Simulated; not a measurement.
Rock-salt RbF was calculated with PBE (PAW).

Run with plane-wave cutoff 520 eV, 10×10×10 k mesh, Fermi–Dirac smearing 0.01 eV, scalar-relativistic PAW data made under PBE.

The volume scan:

| V (Å³/atom) | E − E_lowest (meV/atom) | P (GPa) |
|---|---|---|
| 22.261 | 7.43 | 1.778 |
| 22.735 | 3.17 | 1.114 |
| 23.209 | 0.77 | 0.525 |
| 23.682 | 0.00 | 0.002 |
| 24.156 | 0.69 | -0.462 |
| 24.630 | 2.68 | -0.874 |
| 25.103 | 5.81 | -1.239 |

### Question
Estimate the bulk modulus from the pressures at 23.209 and 24.156 Å³/atom, and compare it with a fit to all energies.

### Answer
B = −V dP/dV. Between V = 23.209 and 24.156 Å³/atom, dP/dV = (-0.462 − (0.525))/(24.156 − 23.209) = -1.04 GPa per Å³/atom; at the midpoint 23.682 Å³/atom this gives B ≈ 24.7 GPa. The third-order Birch–Murnaghan fit gives V0 = 23.685 Å³/atom, B0 = 24.6 GPa, B′ = 4.9, which lies within 1 % of that estimate.

Measured, for comparison: bulk modulus 30.1 GPa (4 K, zero-point motion not removed; as tabulated in Doll and Stoll (1998), arXiv:cond-mat/9801031). Computed (rounded) less measured: bulk modulus -18 %.

The computed numbers hold no vibrational or temperature effects.

The result took about 21 core-seconds (a rough figure).

The program is a quantum-chemistry and plane-wave code.
